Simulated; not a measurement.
# B₂H₂ (singlet): wave-function methods side by side at distance B1–B2 = 3.317 Å, 6-31G

Aim: climb from Hartree-Fock through coupled cluster and multireference methods for B₂H₂ (singlet) at one geometry and basis, and see what each rung misses.

Method: 6-31G, core rule «outside noble gas», up to 2 orbitals frozen; program: unnamed code, Gaussian basis.

Plan: UHF; CCSD(T) on RHF; CCSD(T) on UHF; BCCD(T) on RHF; CISD; CCSDT(Q) on RHF; CCSDT(Q) on UHF; CCSDTQ on RHF; CCSDTQ on UHF; CASSCF and MRCISD+Q, 2 electrons in 2 orbitals; CASSCF and NEVPT2, 2 electrons in 2 orbitals; CASSCF and MRCISD+Q, 8 electrons in 10 orbitals; CASSCF and NEVPT2, 8 electrons in 10 orbitals; Full CI.

## (1) The geometry

The geometry derives from a PBE0/def2-TZVP stationary point (not a proven minimum). One bond is set to the value named and the two fragments are kept rigid.

4 atoms, charge 0, spin multiplicity 1.

Atoms are counted from 1 here; the program's logs count them from 0.

Bond lengths: B1–H3 1.199 Å, B1–H4 1.199 Å. Angles: H3–B1–H4 117.3°.

As a file:

```xyz
4
charge 0, multiplicity 1
B     0.00000    0.00000    1.46388
B     0.00000    0.00000   -1.85312
H     0.00000    1.02398    2.08744
H     0.00000   -1.02398    2.08744
```

In the tables R marks a restricted determinant and U an unrestricted one; 'valence' is the active space of 8 electrons in 10 orbitals; 'pair' is the active space of 2 electrons in 2 orbitals; energies count from the table's Hartree-Fock row.

## (2) UHF

Contents of in.yaml:

```yaml
crystal:
  periodic: [false, false, false]
  atoms:
    - {symbol: B, position_ang: [0.000000, 0.000000, 1.463882]}
    - {symbol: B, position_ang: [0.000000, 0.000000, -1.853118]}
    - {symbol: H, position_ang: [0.000000, 1.023985, 2.087438]}
    - {symbol: H, position_ang: [0.000000, -1.023985, 2.087438]}
basis:
  gaussian: {orbitals: 6-31G}
magnetization: {spin_polarized: true, initial_magnetization: 0}
hamiltonian: {xc: hf}
output: {orbitals: {seedname: orbitals}}
```

The run is started by

```
$ dft run in.yaml --threads 1 --pin off --events-out ev --progress --plain --max-ram 4096MiB --backend cpu
```

The log of the run:

```text
Functional definition: HF
  name "HF"
  cite "Fock, Z. Phys. 61, 126 (1930) doi:10.1007/BF01340294"
  parent pbe
  exchange = exact_x
  correlation = 0
316 factors; integrals over basis functions are off by at most 2.7e-4 eV
mean field evaluation 1: about -1363.4718 eV, gradient 1.1e1 eV
mean field evaluation 2: about -1363.4690 eV, gradient 1.1e1 eV
mean field evaluation 4: about -1366.0115 eV, gradient 2.0e0 eV
mean field evaluation 8: about -1366.0720 eV, gradient 9.6e-4 eV
mean field evaluation 16: about -1366.0959 eV, gradient 3.8e-1 eV
mean field evaluation 32: about -1366.9263 eV, gradient 3.0e0 eV
mean field evaluation 64: about -1367.5799 eV, gradient 1.8e-1 eV
mean field evaluation 96: about -1358.9358 eV, gradient 1.3e1 eV
mean field evaluation 128: about -1367.5654 eV, gradient 1.5e-2 eV
mean field evaluation 160: about -1367.5741 eV, gradient 2.0e-1 eV
mean field evaluation 192: about -1367.5816 eV, gradient 1.6e-2 eV
mean field evaluation 224: about -1365.4731 eV, gradient 8.1e0 eV
mean field -1367.60191716 eV, -50.2584434619 hartree, gradient 4.3e-6 eV, S^2 0.891963; 9 other end points of the search recorded, 0 dependent functions left out
reference -1367.60191716 eV, -50.2584434619 hartree; 6, 6 occupied and 16, 16 virtual orbitals, 316 factors
Total energy: -1367.60191716 eV, -50.2584434619 hartree
```

It took 0.3 s on 1 thread of AMD EPYC 7R13, shared host.

From the report: ⟨S²⟩ of the determinant 0.892 (pure singlet: 0.00). The determinant is far from a pure spin state, so its energy mixes those of several spin states (harmless only where they are near-degenerate, as at dissociation).

The unrestricted solution breaks the spin symmetry, so the restricted determinant is unstable here.

## (3) CCSD(T) on RHF

Changes to in.yaml since step 2:

```diff
@@ -9,4 +9,4 @@
   gaussian: {orbitals: 6-31G}
-magnetization: {spin_polarized: true, initial_magnetization: 0}
-hamiltonian: {xc: hf}
-output: {orbitals: {seedname: orbitals}}
+magnetization: {spin_polarized: false}
+correlation: {method: ccsd_t, electrons: outside_noble_gas}
+output: {forces: true}
```

Same command.

The log of the run (excerpt; [...] marks lines left out):

```text
Functional definition: HF
  name "HF"
  cite "Fock, Z. Phys. 61, 126 (1930) doi:10.1007/BF01340294"
  parent pbe
[...]
316 factors; integrals over basis functions are off by at most 2.7e-4 eV
[...]
mean field -1366.07196577 eV, -50.2022187852 hartree, gradient 6.1e-6 eV, S^2 0.000000; 0 other end points of the search recorded, 0 dependent functions left out; unrestricted orbitals would lower it
[...]
unrestricted determinant -1367.60191716 eV, -50.2584434616 hartree, S^2 0.8920
2 core orbitals not correlated: weight in the atoms' cores, before any rotation towards them, 1.000 or more for the frozen orbitals, at most 0.000 for the correlated occupied ones
reference -1366.07196577 eV, -50.2022187852 hartree; 4, 4 occupied and 16, 16 virtual orbitals, 316 factors
second order -2.87492143 eV of doubles, -0.00000000 eV of singles
cycle   1  -3.46361820 eV  change   -8.7e-1 eV  update   1.2e-1
[...]
cycle  15  -4.38169570 eV  change    2.2e-6 eV  update   4.3e-7
perturbative correction -0.15760215 eV, -0.0057917722 hartree
WARN: these amplitudes may be one of several solutions (largest doubles amplitude 0.43, level shift 1.77 eV)
[...]
Total energy: -1370.61126362 eV, -50.3690349044 hartree
Atom 0 at     0.000000     0.000000     1.463882 Å, force    -0.000000    -0.000000    -0.479974 eV/Å
Atom 1 at     0.000000     0.000000    -1.853118 Å, force    -0.000000     0.000000     0.847595 eV/Å
Atom 2 at     0.000000     1.023985     2.087438 Å, force    -0.000000     0.419051    -0.183811 eV/Å
Atom 3 at     0.000000    -1.023985     2.087438 Å, force    -0.000000    -0.419051    -0.183811 eV/Å
Dipole moment:     0.000000    -0.000000    -0.081881 e Å
```

Run time: 0.33 s. Hardware: 1 thread of AMD EPYC 7R13, shared host.

From the report: correlation -4.5393 eV; T1 0.030; largest double amplitude 0.43. The report flags that the cluster equations may have other roots.

## (4) CCSD(T) on UHF

Changes to in.yaml since step 3:

```diff
@@ -9,3 +9,3 @@
   gaussian: {orbitals: 6-31G}
-magnetization: {spin_polarized: false}
+magnetization: {spin_polarized: true, initial_magnetization: 0}
 correlation: {method: ccsd_t, electrons: outside_noble_gas}
```

Same command.

The log of the run (excerpt; [...] marks lines left out):

```text
Functional definition: HF
  name "HF"
  cite "Fock, Z. Phys. 61, 126 (1930) doi:10.1007/BF01340294"
  parent pbe
[...]
316 factors; integrals over basis functions are off by at most 2.7e-4 eV
[...]
mean field -1367.60191716 eV, -50.2584434619 hartree, gradient 2.2e-9 eV, S^2 0.891963; 25 other end points of the search recorded, 0 dependent functions left out
determinant -1367.60191716 eV, -50.2584434619 hartree, with singles and doubles -1370.34849057 eV, -50.3593781730 hartree
determinant -1367.58158706 eV, -50.2576963444 hartree, with singles and doubles -1370.19100263 eV, -50.3535905979 hartree
determinant -1367.56543737 eV, -50.2571028544 hartree, with singles and doubles -1370.17224040 eV, -50.3529010987 hartree
determinant -1366.09077319 eV, -50.2029099452 hartree, with singles and doubles -1368.91755351 eV, -50.3067922059 hartree
[...]
2 core orbitals not correlated: weight in the atoms' cores, before any rotation towards them, 1.000 or more for the frozen orbitals, at most 0.000 for the correlated occupied ones
reference -1367.60191716 eV, -50.2584434619 hartree; 4, 4 occupied and 16, 16 virtual orbitals, 316 factors
second order -1.74276721 eV of doubles, -0.00000000 eV of singles
cycle   1  -2.85251981 eV  change   -6.9e-7 eV  update   3.8e-6
[...]
cycle  10  -2.85249489 eV  change  -3.6e-10 eV  update   3.8e-9
perturbative correction -0.09317054 eV, -0.0034239541 hartree
[...]
Total energy: -1370.54758259 eV, -50.3666946698 hartree
Atom 0 at     0.000000     0.000000     1.463882 Å, force     0.000000    -0.000000    -0.563927 eV/Å
Atom 1 at     0.000000     0.000000    -1.853118 Å, force     0.000000     0.000000     0.961110 eV/Å
Atom 2 at     0.000000     1.023985     2.087438 Å, force     0.000000     0.402720    -0.198591 eV/Å
Atom 3 at     0.000000    -1.023985     2.087438 Å, force    -0.000000    -0.402720    -0.198591 eV/Å
Dipole moment:    -0.000000    -0.000000    -0.081610 e Å
```

Wall time 2.1 s (1 thread of AMD EPYC 7R13, shared host).

From the report: ⟨S²⟩ of the determinant 0.892 (pure singlet: 0.00); correlation -2.9457 eV; T1 0.067; largest double amplitude 0.39. The determinant is far from a pure spin state, so its energy mixes those of several spin states (harmless only where they are near-degenerate, as at dissociation).

## (5) BCCD(T) on RHF

Changes to in.yaml since step 4:

```diff
@@ -9,4 +9,3 @@
   gaussian: {orbitals: 6-31G}
-magnetization: {spin_polarized: true, initial_magnetization: 0}
-correlation: {method: ccsd_t, electrons: outside_noble_gas}
-output: {forces: true}
+magnetization: {spin_polarized: false}
+correlation: {method: bccd_t, electrons: outside_noble_gas}
```

Launched as before.

The log of the run (excerpt; [...] marks lines left out):

```text
Functional definition: HF
  name "HF"
  cite "Fock, Z. Phys. 61, 126 (1930) doi:10.1007/BF01340294"
  parent pbe
[...]
316 factors; integrals over basis functions are off by at most 2.7e-4 eV
[...]
mean field -1366.07196577 eV, -50.2022187852 hartree, gradient 6.1e-6 eV, S^2 0.000000; 0 other end points of the search recorded, 0 dependent functions left out; unrestricted orbitals would lower it
[...]
unrestricted determinant -1367.60191716 eV, -50.2584434616 hartree, S^2 0.8920
2 core orbitals not correlated: weight in the atoms' cores, before any rotation towards them, 1.000 or more for the frozen orbitals, at most 0.000 for the correlated occupied ones
reference -1366.07196577 eV, -50.2022187852 hartree; 4, 4 occupied and 16, 16 virtual orbitals, 316 factors
second order -2.87492143 eV of doubles, -0.00000000 eV of singles
cycle   1  -3.48827114 eV  change   -8.9e-1 eV  update   1.2e-1
[...]
cycle  13  -4.37166998 eV  change    4.1e-6 eV  update   5.3e-6
perturbative correction -0.16308127 eV, -0.0059931261 hartree
WARN: these amplitudes may be one of several solutions (largest doubles amplitude 0.43, level shift 1.77 eV)
Total energy: -1370.60671702 eV, -50.3688678200 hartree
```

It took 0.3 s on 1 thread of AMD EPYC 7R13, shared host.

From the report: correlation -4.5348 eV; largest double amplitude 0.43. The report flags that the cluster equations may have other roots.

## (6) CISD

Changes to in.yaml since step 5:

```diff
@@ -9,3 +9,2 @@
   gaussian: {orbitals: 6-31G}
-magnetization: {spin_polarized: false}
-correlation: {method: bccd_t, electrons: outside_noble_gas}
+correlation: {active_space: {ras: {orbitals: [4, 0, 16], electrons: 8, max_holes: 2, max_particles: 2}, fixed_orbitals: true}}
```

Same command.

The log of the run:

```text
Functional definition: HF
  name "HF"
  cite "Fock, Z. Phys. 61, 126 (1930) doi:10.1007/BF01340294"
  parent pbe
  exchange = exact_x
  correlation = 0
316 factors; integrals over basis functions are off by at most 2.7e-4 eV
mean field evaluation 1: about -1363.4718 eV, gradient 1.5e1 eV
mean field evaluation 2: about -1363.4690 eV, gradient 1.5e1 eV
mean field evaluation 4: about -1366.0115 eV, gradient 2.8e0 eV
mean field evaluation 8: about -1366.0720 eV, gradient 5.4e-5 eV
mean field -1366.07196577 eV, -50.2022187852 hartree, gradient 6.1e-6 eV, S^2 0.000000; 0 other end points of the search recorded, 0 dependent functions left out
reference -1366.07196577 eV, -50.2022187852 hartree; 6, 6 occupied and 16, 16 virtual orbitals, 316 factors
state -1369.96867370 eV, -50.3454201605 hartree
Total energy: -1369.96867370 eV, -50.3454201605 hartree
```

Wall time 0.33 s (1 thread of AMD EPYC 7R13, shared host).

From the report: 1,805 determinants.

## (7) CCSDT(Q) on RHF

Changes to in.yaml since step 6:

```diff
@@ -9,2 +9,3 @@
   gaussian: {orbitals: 6-31G}
-correlation: {active_space: {ras: {orbitals: [4, 0, 16], electrons: 8, max_holes: 2, max_particles: 2}, fixed_orbitals: true}}
+magnetization: {spin_polarized: false}
+correlation: {method: ccsdt_q, electrons: outside_noble_gas}
```

The command is unchanged.

The log of the run (excerpt; [...] marks lines left out):

```text
Functional definition: HF
  name "HF"
  cite "Fock, Z. Phys. 61, 126 (1930) doi:10.1007/BF01340294"
  parent pbe
[...]
497 factors; integrals over basis functions are off by at most 1.4e-7 eV
[...]
mean field -1366.07193921 eV, -50.2022178091 hartree, gradient 6.1e-6 eV, S^2 0.000000; 0 other end points of the search recorded, 0 dependent functions left out; unrestricted orbitals would lower it
[...]
unrestricted determinant -1367.60192019 eV, -50.2584435730 hartree, S^2 0.8920
2 core orbitals not correlated: weight in the atoms' cores, before any rotation towards them, 1.000 or more for the frozen orbitals, at most 0.000 for the correlated occupied ones
reference -1366.07193921 eV, -50.2022178091 hartree; 4, 4 occupied and 16, 16 virtual orbitals, 497 factors
second order -2.87496444 eV of doubles, -0.00000000 eV of singles
cycle   1  -3.46363255 eV  change   -8.7e-1 eV  update   1.3e-1
[...]
cycle  20  -4.56122797 eV  change   -9.8e-8 eV  update   6.1e-7
perturbative correction -0.00697536 eV, -0.0002563398 hartree
WARN: these amplitudes may be one of several solutions (largest doubles amplitude 0.47, level shift 1.77 eV)
Total energy: -1370.64014254 eV, -50.3700961851 hartree
```

It took 0.72 s on 1 thread of AMD EPYC 7R13, shared host.

From the report: correlation -4.5682 eV; T1 0.031; largest double amplitude 0.47. The report flags that the cluster equations may have other roots.

## (8) CCSDT(Q) on UHF

Changes to in.yaml since step 7:

```diff
@@ -9,3 +9,3 @@
   gaussian: {orbitals: 6-31G}
-magnetization: {spin_polarized: false}
+magnetization: {spin_polarized: true, initial_magnetization: 0}
 correlation: {method: ccsdt_q, electrons: outside_noble_gas}
```

Launched as before.

The log of the run (excerpt; [...] marks lines left out):

```text
Functional definition: HF
  name "HF"
  cite "Fock, Z. Phys. 61, 126 (1930) doi:10.1007/BF01340294"
  parent pbe
[...]
497 factors; integrals over basis functions are off by at most 1.4e-7 eV
[...]
mean field -1367.60192019 eV, -50.2584435730 hartree, gradient 1.9e-9 eV, S^2 0.891965; 25 other end points of the search recorded, 0 dependent functions left out
determinant -1367.60192019 eV, -50.2584435730 hartree, with singles and doubles -1370.34848146 eV, -50.3593778380 hartree
determinant -1367.58158854 eV, -50.2576963987 hartree, with singles and doubles -1370.19101316 eV, -50.3535909850 hartree
determinant -1367.56543859 eV, -50.2571028991 hartree, with singles and doubles -1370.17224934 eV, -50.3529014271 hartree
determinant -1366.09078292 eV, -50.2029103027 hartree, with singles and doubles -1368.91756843 eV, -50.3067927542 hartree
[...]
determinant -1367.58158854 eV, -50.2576963987 hartree, with singles and doubles -1370.19524242 eV, -50.3537464071 hartree
determinant -1367.56543859 eV, -50.2571028991 hartree, with singles and doubles -1370.17532751 eV, -50.3530145477 hartree
determinant -1366.07193921 eV, -50.2022178091 hartree, with singles and doubles -1370.45756959 eV, -50.3633867529 hartree
2 core orbitals not correlated: weight in the atoms' cores, before any rotation towards them, 1.000 or more for the frozen orbitals, at most 0.000 for the correlated occupied ones
reference -1367.60192019 eV, -50.2584435730 hartree; 4, 4 occupied and 16, 16 virtual orbitals, 497 factors
second order -1.74279130 eV of doubles, -0.00000000 eV of singles
cycle   1  -2.29152455 eV  change   -5.5e-1 eV  update   7.7e-2
[...]
cycle  37  -3.03124298 eV  change   -1.3e-7 eV  update   9.4e-8
perturbative correction -0.01056887 eV, -0.0003883988 hartree
WARN: these amplitudes may be one of several solutions (largest doubles amplitude 0.64, level shift 0.00 eV)
Total energy: -1370.64373204 eV, -50.3702280967 hartree
```

Run time: 4.4 s. Hardware: 1 thread of AMD EPYC 7R13, shared host.

From the report: ⟨S²⟩ of the determinant 0.892 (pure singlet: 0.00); correlation -3.0418 eV; T1 0.105; largest double amplitude 0.64. The determinant is far from a pure spin state, so its energy mixes those of several spin states (harmless only where they are near-degenerate, as at dissociation). The report flags that the cluster equations may have other roots.

## (9) CCSDTQ on RHF

Changes to in.yaml since step 8:

```diff
@@ -9,3 +9,3 @@
   gaussian: {orbitals: 6-31G}
-magnetization: {spin_polarized: true, initial_magnetization: 0}
-correlation: {method: ccsdt_q, electrons: outside_noble_gas}
+magnetization: {spin_polarized: false}
+correlation: {method: ccsdtq, electrons: outside_noble_gas}
```

The command is unchanged.

The log of the run (excerpt; [...] marks lines left out):

```text
Functional definition: HF
  name "HF"
  cite "Fock, Z. Phys. 61, 126 (1930) doi:10.1007/BF01340294"
  parent pbe
[...]
497 factors; integrals over basis functions are off by at most 1.4e-7 eV
[...]
mean field -1366.07193921 eV, -50.2022178091 hartree, gradient 6.1e-6 eV, S^2 0.000000; 0 other end points of the search recorded, 0 dependent functions left out; unrestricted orbitals would lower it
[...]
unrestricted determinant -1367.60192019 eV, -50.2584435730 hartree, S^2 0.8920
2 core orbitals not correlated: weight in the atoms' cores, before any rotation towards them, 1.000 or more for the frozen orbitals, at most 0.000 for the correlated occupied ones
reference -1366.07193921 eV, -50.2022178091 hartree; 4, 4 occupied and 16, 16 virtual orbitals, 497 factors
second order -2.87496444 eV of doubles, -0.00000000 eV of singles
cycle   1  -3.46363115 eV  change   -8.7e-1 eV  update   1.3e-1
[...]
cycle  32  -4.56838766 eV  change   -1.7e-8 eV  update   6.6e-7
WARN: these amplitudes may be one of several solutions (largest doubles amplitude 0.47, level shift 1.77 eV)
Total energy: -1370.64032686 eV, -50.3701029589 hartree
```

Run time: 11 s. Hardware: 1 thread of AMD EPYC 7R13, shared host.

From the report: correlation -4.5684 eV; T1 0.031; largest double amplitude 0.47. The report flags that the cluster equations may have other roots.

## (10) CCSDTQ on UHF

Changes to in.yaml since step 9:

```diff
@@ -9,3 +9,3 @@
   gaussian: {orbitals: 6-31G}
-magnetization: {spin_polarized: false}
+magnetization: {spin_polarized: true, initial_magnetization: 0}
 correlation: {method: ccsdtq, electrons: outside_noble_gas}
```

The run is started by

```
$ dft run in.yaml --threads 2 --pin off --events-out ev --progress --plain --max-ram 24576MiB --backend cuda --devices 0, --max-vram 18GiB
```

The log of the run (excerpt; [...] marks lines left out):

```text
Functional definition: HF
  name "HF"
  cite "Fock, Z. Phys. 61, 126 (1930) doi:10.1007/BF01340294"
  parent pbe
[...]
497 factors; integrals over basis functions are off by at most 1.4e-7 eV
[...]
mean field -1367.60192019 eV, -50.2584435730 hartree, gradient 2.0e-9 eV, S^2 0.891965; 25 other end points of the search recorded, 0 dependent functions left out
determinant -1367.60192019 eV, -50.2584435730 hartree, with singles and doubles -1370.34848009 eV, -50.3593777876 hartree
determinant -1367.58158854 eV, -50.2576963987 hartree, with singles and doubles -1370.19101247 eV, -50.3535909593 hartree
determinant -1367.56543859 eV, -50.2571028991 hartree, with singles and doubles -1370.17224885 eV, -50.3529014092 hartree
determinant -1366.09078292 eV, -50.2029103027 hartree, with singles and doubles -1368.91756801 eV, -50.3067927387 hartree
[...]
determinant -1367.60192019 eV, -50.2584435730 hartree, with singles and doubles -1370.45441994 eV, -50.3632710056 hartree
determinant -1367.58158854 eV, -50.2576963987 hartree, with singles and doubles -1370.19524196 eV, -50.3537463903 hartree
determinant -1367.56543859 eV, -50.2571028991 hartree, with singles and doubles -1370.17532655 eV, -50.3530145123 hartree
determinant -1366.07193921 eV, -50.2022178091 hartree, with singles and doubles -1370.45757632 eV, -50.3633870002 hartree
2 core orbitals not correlated: weight in the atoms' cores, before any rotation towards them, 1.000 or more for the frozen orbitals, at most 0.000 for the correlated occupied ones
reference -1367.60192019 eV, -50.2584435730 hartree; 4, 4 occupied and 16, 16 virtual orbitals, 497 factors
second order -1.74279130 eV of doubles, -0.00000000 eV of singles
cycle   1  -2.29152549 eV  change   -5.5e-1 eV  update   7.7e-2
[...]
cycle  26  -3.03805412 eV  change   -6.9e-9 eV  update   5.6e-7
WARN: these amplitudes may be one of several solutions (largest doubles amplitude 0.65, level shift 0.00 eV)
Total energy: -1370.63997431 eV, -50.3700900027 hartree
```

It took 44 s on 1 × H100 (card shared with other runs) with 2 threads of AMD EPYC 7R13, shared host; peak host memory 0.8 GiB.

From the report: ⟨S²⟩ of the determinant 0.892 (pure singlet: 0.00); correlation -3.0381 eV; T1 0.106; largest double amplitude 0.65. The determinant is far from a pure spin state, so its energy mixes those of several spin states (harmless only where they are near-degenerate, as at dissociation). The report flags that the cluster equations may have other roots.

(Continued in part 2 of 2.)
